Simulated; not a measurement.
## How well does each level of theory give the magnetic moment of hcp Co?

Reference value: 1.57 μB (measured, temperature not stated, spin, per atom, our sources range from 1.52 to 1.58; as tabulated in Fu and Singh (2018), arXiv:1808.09261).

```tsv
level (code)	value (μB)	cell (Å³/atom)
LDA	___	10.01
PBE	___	10.86
rVV10	1.59	11.02
r²SCAN	1.76	10.64
LC-ωPBE	1.73	10.63
r²SCAN0	2.11	10.63
Hartree–Fock	2.41	10.63
```

Problem. Some entries are withheld; supply them.

Solution. 
- LDA, value (μB): 1.51
- PBE, value (μB): 1.62

Differences against the reference: LDA -0.06 μB, PBE +0.05 μB, rVV10 +0.02 μB, r²SCAN +0.19 μB, LC-ωPBE +0.16 μB, r²SCAN0 +0.54 μB, Hartree–Fock +0.84 μB.

Once the reference is moved by up to 0.10 μB (a margin picked here for doubts on the reference and the settings, and for temperature and zero-point motion) and values within 0.02 μB count as equal, the nearest can be rVV10 (+0.02 μB), PBE (+0.05 μB), LDA (-0.06 μB) or LC-ωPBE (+0.16 μB). Farthest off among them: Hartree–Fock (+0.84 μB). Within 0.4 μB: LDA, PBE, rVV10, r²SCAN, LC-ωPBE.

Computed moments are spin moments: for ferromagnetic elements the cell's total per atom, else within a sphere about the site; measured ones can hold an orbital part. Other magnetic orders were not compared. Spin-polarised runs: LDA (parallel moments), PBE (parallel moments), rVV10 (parallel moments), r²SCAN (parallel moments), LC-ωPBE (parallel moments), r²SCAN0 (parallel moments), Hartree–Fock (parallel moments). LC-ωPBE, r²SCAN0, Hartree–Fock: exact exchange on metals is sensitive to the k mesh and can open a false gap. Hartree–Fock: the PAW data were made under another functional than the one run. Values are at the level's own relaxed cell; LC-ωPBE at the r²SCAN cell; r²SCAN0 at the r²SCAN cell; Hartree–Fock at the r²SCAN cell. Cutoffs and k meshes differ between the levels. The program's density-functional and Hartree–Fock values are scalar-relativistic unless marked +SOC, with PAW data made under PBE.

Differences are worked out from the printed values.
